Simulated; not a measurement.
LiBr (rock salt, Fm-3m), r²SCAN in a plane-wave PAW code, all energies at zero smearing, with the estimated change up to a 700 eV cutoff added, with one set of potentials and settings (totals compare only within such a set). Cell of 2 atoms (1 Li, 1 Br): -3001.466 eV.

```
element             reference phase  E (eV/atom)
-------  --------------------------  -----------
Li       Fm-3m, 1 atoms in the cell    -205.1371
Br        Cmce, 4 atoms in the cell   -2792.8603
```

Formation energy per atom, worked out: (-3001.466 − 1×(-205.1371) − 1×(-2792.8603))/2 = -1.734 eV/atom (-167 kJ per mol of atoms), at 0 K, without zero-point energy or fitted corrections.

Measured, for comparison: ΔH_f (eV/atom) -1.82 [room temperature; 298 K; as given in Amanda Wang, Ryan Kingsbury, Matthew McDermott et al., Scientific Reports (2021), doi:10.1038/s41598-021-94550-5] against -1.73. The calculation is for a static lattice.

The r²SCAN relaxation kept the symmetry of its start; phonons on a q-mesh show no instability. The references are the lowest solids computed at this level, not always the standard phases.

Potentials: the later of the program's two PAW sets.
